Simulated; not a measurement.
**CH3+ (singlet): PBE-QIDH, RKS PBE0, RPA-PBE over a scan of the distance C1–H4, cc-pVDZ**

Aim: run CH3+ (singlet) with these functionals over a scan of the distance C1–H4, and hold them against the top wave-function level at the same points.

The runs use an electronic-structure code, Gaussian basis; cc-pVDZ, all electrons in the functionals, frozen cores in the correlation of double hybrids and RPA.

To be run: PBE-QIDH, RKS PBE0, RPA-PBE, at 0.885 Å; 0.985 Å; 1.093 Å; 1.227 Å; 1.365 Å; 1.504 Å; 1.745 Å; 2.016 Å; 2.392 Å; 2.957 Å; 3.711 Å (not every functional at every point).

13 further runs of the same task are left out: 6 that didn't finish, 7 set aside as unsound or not needed.

## (1) The system

The geometry derives from a PBE0/def2-TZVP stationary point (not a proven minimum). One bond is set to the value named and the two fragments are kept rigid.

4 atoms, charge 1, spin multiplicity 1.

Atoms are counted from 1 here; the program's logs count them from 0.

Bond lengths: C1–H2 1.093 Å, C1–H3 1.093 Å, C1–H4 1.093 Å. Angles: H2–C1–H3 120.0°, H2–C1–H4 120.0°, H3–C1–H4 120.0°.

No dispersion term is added.

The geometry shown and the zero of energy belong to the point 1.093 Å. The yardstick, FCI, and other wave-function levels (R restricted, U unrestricted, valence and pair active spaces) come from earlier runs.

## (2) PBE-QIDH, 0.885 Å

in.yaml

```yaml
crystal:
  periodic: [false, false, false]
  atoms:
    - {symbol: C, position_ang: [-0.006826, -0.012178, 0.000039]}
    - {symbol: H, position_ang: [1.086326, 0.001719, -0.000195]}
    - {symbol: H, position_ang: [-0.565438, 0.927566, -0.002764]}
    - {symbol: H, position_ang: [-0.439547, -0.784170, 0.002496]}
basis:
  gaussian: {orbitals: cc-pVDZ}
total_charge: 1
hamiltonian: {xc: {name: PBE-QIDH}}
correlation: {electrons: outside_noble_gas}
```

On the command line:

```bash
> dft run in.yaml --threads 1 --pin off --events-out ev --progress --plain --max-ram 2393MiB
```

Output (excerpt; [...] marks lines left out):

```text
Functional definition: PBE-QIDH
  name "PBE-QIDH"
  cite "Brémond, Sancho-García, Pérez-Jiménez & Adamo, J. Chem. Phys. 141, 031101 (2014) doi:10.1063/1.4890314"
  cite "Perdew, Burke & Ernzerhof, Phys. Rev. Lett. 77, 3865 (1996) doi:10.1103/PhysRevLett.77.3865"
[...]
259 factors; integrals over basis functions are off by at most 9.5e-4 eV
[...]
mean field -1070.10195014 eV, -39.3255213266 hartree, gradient 3.5e-6 eV, S^2 0.000000; 0 other end points of the search recorded, 0 dependent functions left out
1 core orbitals not correlated: weight in the atoms' cores, before any rotation towards them, 1.000 or more for the frozen orbitals, at most 0.000 for the correlated occupied ones
reference -1070.10195535 eV, -39.3255215180 hartree; 3, 3 occupied and 25, 25 virtual orbitals, 259 factors
second order -3.13502165 eV of doubles, -0.00000000 eV of singles
Total energy: -1071.14696257 eV, -39.3639248249 hartree
```

Run time: 0.27 s. Hardware: 1 thread of Intel Xeon Platinum 8488C, shared host.

## (3) PBE-QIDH, 0.985 Å

in.yaml

```yaml
crystal:
  periodic: [false, false, false]
  atoms:
    - {symbol: C, position_ang: [-0.003548, -0.006330, 0.000020]}
    - {symbol: H, position_ang: [1.089604, 0.007567, -0.000213]}
    - {symbol: H, position_ang: [-0.562160, 0.933414, -0.002782]}
    - {symbol: H, position_ang: [-0.485164, -0.865553, 0.002755]}
basis:
  gaussian: {orbitals: cc-pVDZ}
total_charge: 1
hamiltonian: {xc: {name: PBE-QIDH}}
correlation: {electrons: outside_noble_gas}
```

Same command.

Output (excerpt; [...] marks lines left out):

```text
Functional definition: PBE-QIDH
  name "PBE-QIDH"
  cite "Brémond, Sancho-García, Pérez-Jiménez & Adamo, J. Chem. Phys. 141, 031101 (2014) doi:10.1063/1.4890314"
  cite "Perdew, Burke & Ernzerhof, Phys. Rev. Lett. 77, 3865 (1996) doi:10.1103/PhysRevLett.77.3865"
[...]
259 factors; integrals over basis functions are off by at most 1.1e-3 eV
[...]
mean field -1071.05640693 eV, -39.3605969665 hartree, gradient 3.0e-6 eV, S^2 0.000000; 0 other end points of the search recorded, 0 dependent functions left out
1 core orbitals not correlated: weight in the atoms' cores, before any rotation towards them, 1.000 or more for the frozen orbitals, at most 0.000 for the correlated occupied ones
reference -1071.05641210 eV, -39.3605971564 hartree; 3, 3 occupied and 25, 25 virtual orbitals, 259 factors
second order -3.19032410 eV of doubles, -0.00000000 eV of singles
Total energy: -1072.11985346 eV, -39.3996779058 hartree
```

Wall time 0.27 s (1 thread of Intel Xeon Platinum 8488C, shared host).

## (4) PBE-QIDH, 1.093 Å

in.yaml

```yaml
crystal:
  periodic: [false, false, false]
  atoms:
    - {symbol: C, position_ang: [0.000000, 0.000000, 0.000000]}
    - {symbol: H, position_ang: [1.093152, 0.013897, -0.000233]}
    - {symbol: H, position_ang: [-0.558612, 0.939744, -0.002802]}
    - {symbol: H, position_ang: [-0.534540, -0.953642, 0.003036]}
basis:
  gaussian: {orbitals: cc-pVDZ}
total_charge: 1
hamiltonian: {xc: {name: PBE-QIDH}}
correlation: {electrons: outside_noble_gas}
```

Same command.

Output (excerpt; [...] marks lines left out):

```text
Functional definition: PBE-QIDH
  name "PBE-QIDH"
  cite "Brémond, Sancho-García, Pérez-Jiménez & Adamo, J. Chem. Phys. 141, 031101 (2014) doi:10.1063/1.4890314"
  cite "Perdew, Burke & Ernzerhof, Phys. Rev. Lett. 77, 3865 (1996) doi:10.1103/PhysRevLett.77.3865"
[...]
259 factors; integrals over basis functions are off by at most 1.5e-3 eV
[...]
mean field -1071.32191501 eV, -39.3703542085 hartree, gradient 9.4e-7 eV, S^2 0.000000; 0 other end points of the search recorded, 0 dependent functions left out
1 core orbitals not correlated: weight in the atoms' cores, before any rotation towards them, 1.000 or more for the frozen orbitals, at most 0.000 for the correlated occupied ones
reference -1071.32192027 eV, -39.3703544017 hartree; 3, 3 occupied and 25, 25 virtual orbitals, 259 factors
second order -3.24900656 eV of doubles, -0.00000000 eV of singles
Total energy: -1072.40492245 eV, -39.4101539980 hartree
```

Run time: 0.27 s. Hardware: 1 thread of Intel Xeon Platinum 8488C, shared host.

## (5) PBE-QIDH, 1.227 Å

in.yaml

```yaml
crystal:
  periodic: [false, false, false]
  atoms:
    - {symbol: C, position_ang: [0.004385, 0.007822, -0.000025]}
    - {symbol: H, position_ang: [1.097537, 0.021720, -0.000258]}
    - {symbol: H, position_ang: [-0.554228, 0.947566, -0.002827]}
    - {symbol: H, position_ang: [-0.595557, -1.062499, 0.003382]}
basis:
  gaussian: {orbitals: cc-pVDZ}
total_charge: 1
hamiltonian: {xc: {name: PBE-QIDH}}
correlation: {electrons: outside_noble_gas}
```

The command is unchanged.

Output (excerpt; [...] marks lines left out):

```text
Functional definition: PBE-QIDH
  name "PBE-QIDH"
  cite "Brémond, Sancho-García, Pérez-Jiménez & Adamo, J. Chem. Phys. 141, 031101 (2014) doi:10.1063/1.4890314"
  cite "Perdew, Burke & Ernzerhof, Phys. Rev. Lett. 77, 3865 (1996) doi:10.1103/PhysRevLett.77.3865"
[...]
260 factors; integrals over basis functions are off by at most 1.6e-3 eV
[...]
mean field -1071.05355885 eV, -39.3604923015 hartree, gradient 3.1e-6 eV, S^2 0.000000; 0 other end points of the search recorded, 0 dependent functions left out
1 core orbitals not correlated: weight in the atoms' cores, before any rotation towards them, 1.000 or more for the frozen orbitals, at most 0.000 for the correlated occupied ones
reference -1071.05356432 eV, -39.3604925024 hartree; 3, 3 occupied and 25, 25 virtual orbitals, 260 factors
second order -3.32087928 eV of doubles, -0.00000000 eV of singles
Total energy: -1072.16052408 eV, -39.4011725233 hartree
```

It took 0.27 s on 1 thread of Intel Xeon Platinum 8488C, shared host.

From 1.093 Å: +23.6 kJ/mol.

## (6) PBE-QIDH, 1.365 Å

in.yaml

```yaml
crystal:
  periodic: [false, false, false]
  atoms:
    - {symbol: C, position_ang: [0.008908, 0.015893, -0.000051]}
    - {symbol: H, position_ang: [1.102060, 0.029790, -0.000284]}
    - {symbol: H, position_ang: [-0.549704, 0.955637, -0.002853]}
    - {symbol: H, position_ang: [-0.658508, -1.174807, 0.003740]}
basis:
  gaussian: {orbitals: cc-pVDZ}
total_charge: 1
hamiltonian: {xc: {name: PBE-QIDH}}
correlation: {electrons: outside_noble_gas}
```

The command is unchanged.

Output (excerpt; [...] marks lines left out):

```text
Functional definition: PBE-QIDH
  name "PBE-QIDH"
  cite "Brémond, Sancho-García, Pérez-Jiménez & Adamo, J. Chem. Phys. 141, 031101 (2014) doi:10.1063/1.4890314"
  cite "Perdew, Burke & Ernzerhof, Phys. Rev. Lett. 77, 3865 (1996) doi:10.1103/PhysRevLett.77.3865"
[...]
261 factors; integrals over basis functions are off by at most 1.3e-3 eV
[...]
mean field -1070.44566462 eV, -39.3381526007 hartree, gradient 4.7e-6 eV, S^2 0.000000; 0 other end points of the search recorded, 0 dependent functions left out
1 core orbitals not correlated: weight in the atoms' cores, before any rotation towards them, 1.000 or more for the frozen orbitals, at most 0.000 for the correlated occupied ones
reference -1070.44567017 eV, -39.3381528046 hartree; 3, 3 occupied and 25, 25 virtual orbitals, 261 factors
second order -3.39756566 eV of doubles, -0.00000000 eV of singles
Total energy: -1071.57819206 eV, -39.3797722163 hartree
```

Run time: 0.27 s. Hardware: 1 thread of Intel Xeon Platinum 8488C, shared host.

From 1.093 Å: +79.8 kJ/mol.

## (7) PBE-QIDH, 1.504 Å

in.yaml

```yaml
crystal:
  periodic: [false, false, false]
  atoms:
    - {symbol: C, position_ang: [0.013465, 0.024022, -0.000076]}
    - {symbol: H, position_ang: [1.106617, 0.037919, -0.000310]}
    - {symbol: H, position_ang: [-0.545148, 0.963766, -0.002879]}
    - {symbol: H, position_ang: [-0.721916, -1.287929, 0.004100]}
basis:
  gaussian: {orbitals: cc-pVDZ}
total_charge: 1
hamiltonian: {xc: {name: PBE-QIDH}}
correlation: {electrons: outside_noble_gas}
```

The command is unchanged.

Output (excerpt; [...] marks lines left out):

```text
Functional definition: PBE-QIDH
  name "PBE-QIDH"
  cite "Brémond, Sancho-García, Pérez-Jiménez & Adamo, J. Chem. Phys. 141, 031101 (2014) doi:10.1063/1.4890314"
  cite "Perdew, Burke & Ernzerhof, Phys. Rev. Lett. 77, 3865 (1996) doi:10.1103/PhysRevLett.77.3865"
[...]
261 factors; integrals over basis functions are off by at most 1.5e-3 eV
[...]
mean field -1069.70303733 eV, -39.3108615512 hartree, gradient 1.3e-6 eV, S^2 0.000000; 0 other end points of the search recorded, 0 dependent functions left out
1 core orbitals not correlated: weight in the atoms' cores, before any rotation towards them, 1.000 or more for the frozen orbitals, at most 0.000 for the correlated occupied ones
reference -1069.70304297 eV, -39.3108617586 hartree; 3, 3 occupied and 25, 25 virtual orbitals, 261 factors
second order -3.48108260 eV of doubles, -0.00000000 eV of singles
Total energy: -1070.86340384 eV, -39.3535042339 hartree
```

Run time: 0.27 s. Hardware: 1 thread of Intel Xeon Platinum 8488C, shared host.

From 1.093 Å: +148.7 kJ/mol.

## (8) PBE-QIDH, 1.745 Å

in.yaml

```yaml
crystal:
  periodic: [false, false, false]
  atoms:
    - {symbol: C, position_ang: [0.021365, 0.038116, -0.000121]}
    - {symbol: H, position_ang: [1.114517, 0.052013, -0.000355]}
    - {symbol: H, position_ang: [-0.537248, 0.977859, -0.002924]}
    - {symbol: H, position_ang: [-0.831853, -1.484061, 0.004724]}
basis:
  gaussian: {orbitals: cc-pVDZ}
total_charge: 1
magnetization: {spin_polarized: true, initial_magnetization: 0}
hamiltonian: {xc: {name: PBE-QIDH}}
correlation: {electrons: outside_noble_gas}
```

Launched as before.

Output (excerpt; [...] marks lines left out):

```text
Functional definition: PBE-QIDH
  name "PBE-QIDH"
  cite "Brémond, Sancho-García, Pérez-Jiménez & Adamo, J. Chem. Phys. 141, 031101 (2014) doi:10.1063/1.4890314"
  cite "Perdew, Burke & Ernzerhof, Phys. Rev. Lett. 77, 3865 (1996) doi:10.1103/PhysRevLett.77.3865"
[...]
265 factors; integrals over basis functions are off by at most 1.5e-3 eV
[...]
mean field -1068.38985047 eV, -39.2626028242 hartree, gradient 2.0e-6 eV, S^2 0.000000; 2 other end points of the search recorded, 0 dependent functions left out
1 core orbitals not correlated: weight in the atoms' cores, before any rotation towards them, 1.000 or more for the frozen orbitals, at most 0.000 for the correlated occupied ones
reference -1068.38985668 eV, -39.2626030522 hartree; 3, 3 occupied and 25, 25 virtual orbitals, 265 factors
second order -3.64729371 eV of doubles, -0.00000000 eV of singles
Total energy: -1069.60562125 eV, -39.3072815761 hartree
```

Run time: 0.42 s. Hardware: 1 thread of Intel Xeon Platinum 8488C, shared host.

From the report: ⟨S²⟩ of the determinant 0.000 (pure singlet: 0.00).

From 1.093 Å: +270.1 kJ/mol.

## (9) PBE-QIDH, 2.016 Å

in.yaml

```yaml
crystal:
  periodic: [false, false, false]
  atoms:
    - {symbol: C, position_ang: [0.030248, 0.053964, -0.000172]}
    - {symbol: H, position_ang: [1.123400, 0.067861, -0.000405]}
    - {symbol: H, position_ang: [-0.528364, 0.993708, -0.002974]}
    - {symbol: H, position_ang: [-0.955475, -1.704608, 0.005427]}
basis:
  gaussian: {orbitals: cc-pVDZ}
total_charge: 1
magnetization: {spin_polarized: true, initial_magnetization: 0}
hamiltonian: {xc: {name: PBE-QIDH}}
correlation: {electrons: outside_noble_gas}
```

Same command.

Output (excerpt; [...] marks lines left out):

```text
Functional definition: PBE-QIDH
  name "PBE-QIDH"
  cite "Brémond, Sancho-García, Pérez-Jiménez & Adamo, J. Chem. Phys. 141, 031101 (2014) doi:10.1063/1.4890314"
  cite "Perdew, Burke & Ernzerhof, Phys. Rev. Lett. 77, 3865 (1996) doi:10.1103/PhysRevLett.77.3865"
[...]
263 factors; integrals over basis functions are off by at most 1.4e-3 eV
[...]
mean field -1067.23391289 eV, -39.2201229017 hartree, gradient 1.4e-6 eV, S^2 0.367307; 4 other end points of the search recorded, 0 dependent functions left out
1 core orbitals not correlated: weight in the atoms' cores, before any rotation towards them, 1.000 or more for the frozen orbitals, at most 0.000 for the correlated occupied ones
reference -1067.23391930 eV, -39.2201231370 hartree; 3, 3 occupied and 25, 25 virtual orbitals, 263 factors
second order -3.09793472 eV of doubles, -0.00000000 eV of singles
Total energy: -1068.26656420 eV, -39.2580721373 hartree
```

Run time: 0.78 s. Hardware: 1 thread of Intel Xeon Platinum 8488C, shared host.

From the report: ⟨S²⟩ of the determinant 0.367 (pure singlet: 0.00).

From 1.093 Å: +399.3 kJ/mol.

## (10) PBE-QIDH, 2.392 Å

in.yaml

```yaml
crystal:
  periodic: [false, false, false]
  atoms:
    - {symbol: C, position_ang: [0.042573, 0.075953, -0.000242]}
    - {symbol: H, position_ang: [1.135725, 0.089850, -0.000475]}
    - {symbol: H, position_ang: [-0.516039, 1.015697, -0.003044]}
    - {symbol: H, position_ang: [-1.126995, -2.010607, 0.006401]}
basis:
  gaussian: {orbitals: cc-pVDZ}
total_charge: 1
magnetization: {spin_polarized: true, initial_magnetization: 0}
hamiltonian: {xc: {name: PBE-QIDH}}
correlation: {electrons: outside_noble_gas}
```

Same command.

Output (excerpt; [...] marks lines left out):

```text
Functional definition: PBE-QIDH
  name "PBE-QIDH"
  cite "Brémond, Sancho-García, Pérez-Jiménez & Adamo, J. Chem. Phys. 141, 031101 (2014) doi:10.1063/1.4890314"
  cite "Perdew, Burke & Ernzerhof, Phys. Rev. Lett. 77, 3865 (1996) doi:10.1103/PhysRevLett.77.3865"
[...]
261 factors; integrals over basis functions are off by at most 1.4e-3 eV
[...]
mean field -1066.51313851 eV, -39.1936349318 hartree, gradient 2.8e-6 eV, S^2 0.738877; 5 other end points of the search recorded, 0 dependent functions left out
1 core orbitals not correlated: weight in the atoms' cores, before any rotation towards them, 1.000 or more for the frozen orbitals, at most 0.000 for the correlated occupied ones
reference -1066.51314556 eV, -39.1936351909 hartree; 3, 3 occupied and 25, 25 virtual orbitals, 261 factors
second order -2.62195204 eV of doubles, -0.00000000 eV of singles
Total energy: -1067.38712958 eV, -39.2257535110 hartree
```

Wall time 0.87 s (1 thread of Intel Xeon Platinum 8488C, shared host).

From the report: ⟨S²⟩ of the determinant 0.739 (pure singlet: 0.00). The determinant is far from a pure spin state, so its energy mixes those of several spin states (harmless only where they are near-degenerate, as at dissociation).

From 1.093 Å: +484.1 kJ/mol.

## (11) PBE-QIDH, 2.957 Å

in.yaml

```yaml
crystal:
  periodic: [false, false, false]
  atoms:
    - {symbol: C, position_ang: [0.061094, 0.108995, -0.000347]}
    - {symbol: H, position_ang: [1.154246, 0.122892, -0.000580]}
    - {symbol: H, position_ang: [-0.497518, 1.048738, -0.003149]}
    - {symbol: H, position_ang: [-1.384731, -2.470419, 0.007865]}
basis:
  gaussian: {orbitals: cc-pVDZ}
total_charge: 1
magnetization: {spin_polarized: true, initial_magnetization: 0}
hamiltonian: {xc: {name: PBE-QIDH}}
correlation: {electrons: outside_noble_gas}
```

Launched as before.

Output (excerpt; [...] marks lines left out):

```text
Functional definition: PBE-QIDH
  name "PBE-QIDH"
  cite "Brémond, Sancho-García, Pérez-Jiménez & Adamo, J. Chem. Phys. 141, 031101 (2014) doi:10.1063/1.4890314"
  cite "Perdew, Burke & Ernzerhof, Phys. Rev. Lett. 77, 3865 (1996) doi:10.1103/PhysRevLett.77.3865"
[...]
262 factors; integrals over basis functions are off by at most 1.4e-3 eV
[...]
mean field -1066.14379688 eV, -39.1800618771 hartree, gradient 1.0e-6 eV, S^2 0.937205; 7 other end points of the search recorded, 0 dependent functions left out
1 core orbitals not correlated: weight in the atoms' cores, before any rotation towards them, 1.000 or more for the frozen orbitals, at most 0.000 for the correlated occupied ones
reference -1066.14380534 eV, -39.1800621880 hartree; 3, 3 occupied and 25, 25 virtual orbitals, 262 factors
second order -2.40035091 eV of doubles, -0.00000000 eV of singles
Total energy: -1066.94392231 eV, -39.2094659443 hartree
```

It took 0.9 s on 1 thread of Intel Xeon Platinum 8488C, shared host.

From the report: ⟨S²⟩ of the determinant 0.937 (pure singlet: 0.00). The determinant is far from a pure spin state, so its energy mixes those of several spin states (harmless only where they are near-degenerate, as at dissociation).

From 1.093 Å: +526.9 kJ/mol.

## (12) PBE-QIDH, 3.711 Å

in.yaml

```yaml
crystal:
  periodic: [false, false, false]
  atoms:
    - {symbol: C, position_ang: [0.085810, 0.153089, -0.000487]}
    - {symbol: H, position_ang: [1.178962, 0.166986, -0.000721]}
    - {symbol: H, position_ang: [-0.472802, 1.092833, -0.003290]}
    - {symbol: H, position_ang: [-1.728683, -3.084044, 0.009818]}
basis:
  gaussian: {orbitals: cc-pVDZ}
total_charge: 1
magnetization: {spin_polarized: true, initial_magnetization: 0}
hamiltonian: {xc: {name: PBE-QIDH}}
correlation: {electrons: outside_noble_gas}
```

Same command.

Output (excerpt; [...] marks lines left out):

```text
Functional definition: PBE-QIDH
  name "PBE-QIDH"
  cite "Brémond, Sancho-García, Pérez-Jiménez & Adamo, J. Chem. Phys. 141, 031101 (2014) doi:10.1063/1.4890314"
  cite "Perdew, Burke & Ernzerhof, Phys. Rev. Lett. 77, 3865 (1996) doi:10.1103/PhysRevLett.77.3865"
[...]
262 factors; integrals over basis functions are off by at most 1.4e-3 eV
[...]
mean field -1066.03896610 eV, -39.1762094170 hartree, gradient 2.4e-6 eV, S^2 0.995013; 5 other end points of the search recorded, 0 dependent functions left out
1 core orbitals not correlated: weight in the atoms' cores, before any rotation towards them, 1.000 or more for the frozen orbitals, at most 0.000 for the correlated occupied ones
reference -1066.03897549 eV, -39.1762097620 hartree; 3, 3 occupied and 25, 25 virtual orbitals, 262 factors
second order -2.32895330 eV of doubles, -0.00000000 eV of singles
Total energy: -1066.81529326 eV, -39.2047389138 hartree
```

Run time: 0.99 s. Hardware: 1 thread of Intel Xeon Platinum 8488C, shared host.

From the report: ⟨S²⟩ of the determinant 0.995 (pure singlet: 0.00). The determinant is far from a pure spin state, so its energy mixes those of several spin states (harmless only where they are near-degenerate, as at dissociation).

From 1.093 Å: +539.3 kJ/mol.

## (13) RKS PBE0, 1.745 Å

in.yaml

```yaml
crystal:
  periodic: [false, false, false]
  atoms:
    - {symbol: C, position_ang: [0.021365, 0.038116, -0.000121]}
    - {symbol: H, position_ang: [1.114517, 0.052013, -0.000355]}
    - {symbol: H, position_ang: [-0.537248, 0.977859, -0.002924]}
    - {symbol: H, position_ang: [-0.831853, -1.484061, 0.004724]}
basis:
  gaussian: {orbitals: cc-pVDZ}
total_charge: 1
hamiltonian: {xc: {name: PBE0}}
```

Same command.

Output (excerpt; [...] marks lines left out):

```text
Functional definition: PBE0
  name "PBE0"
  cite "Adamo & Barone, J. Chem. Phys. 110, 6158 (1999) doi:10.1063/1.478522"
  cite "Perdew, Burke & Ernzerhof, Phys. Rev. Lett. 77, 3865 (1996) doi:10.1103/PhysRevLett.77.3865"
  parent pbe
[...]
265 factors; integrals over basis functions are off by at most 1.5e-3 eV
[...]
mean field -1070.06273443 eV, -39.3240801759 hartree, gradient 4.4e-5 eV, S^2 0.000000; 0 other end points of the search recorded, 0 dependent functions left out
reference -1070.06274993 eV, -39.3240807454 hartree; 4, 4 occupied and 25, 25 virtual orbitals, 265 factors
Total energy: -1070.06274993 eV, -39.3240807454 hartree
```

It took 0.18 s on 1 thread of Intel Xeon Platinum 8488C, shared host.

## (14) RKS PBE0, 2.016 Å

in.yaml

```yaml
crystal:
  periodic: [false, false, false]
  atoms:
    - {symbol: C, position_ang: [0.030248, 0.053964, -0.000172]}
    - {symbol: H, position_ang: [1.123400, 0.067861, -0.000405]}
    - {symbol: H, position_ang: [-0.528364, 0.993708, -0.002974]}
    - {symbol: H, position_ang: [-0.955475, -1.704608, 0.005427]}
basis:
  gaussian: {orbitals: cc-pVDZ}
total_charge: 1
hamiltonian: {xc: {name: PBE0}}
```

Launched as before.

Output (excerpt; [...] marks lines left out):

```text
Functional definition: PBE0
  name "PBE0"
  cite "Adamo & Barone, J. Chem. Phys. 110, 6158 (1999) doi:10.1063/1.478522"
  cite "Perdew, Burke & Ernzerhof, Phys. Rev. Lett. 77, 3865 (1996) doi:10.1103/PhysRevLett.77.3865"
  parent pbe
[...]
263 factors; integrals over basis functions are off by at most 1.4e-3 eV
[...]
mean field -1068.88408930 eV, -39.2807657661 hartree, gradient 9.8e-6 eV, S^2 0.000000; 0 other end points of the search recorded, 0 dependent functions left out
reference -1068.88410503 eV, -39.2807663443 hartree; 4, 4 occupied and 25, 25 virtual orbitals, 263 factors
Total energy: -1068.88410503 eV, -39.2807663443 hartree
```

Wall time 0.21 s (1 thread of Intel Xeon Platinum 8488C, shared host).

(Continued in part 2 of 2.)
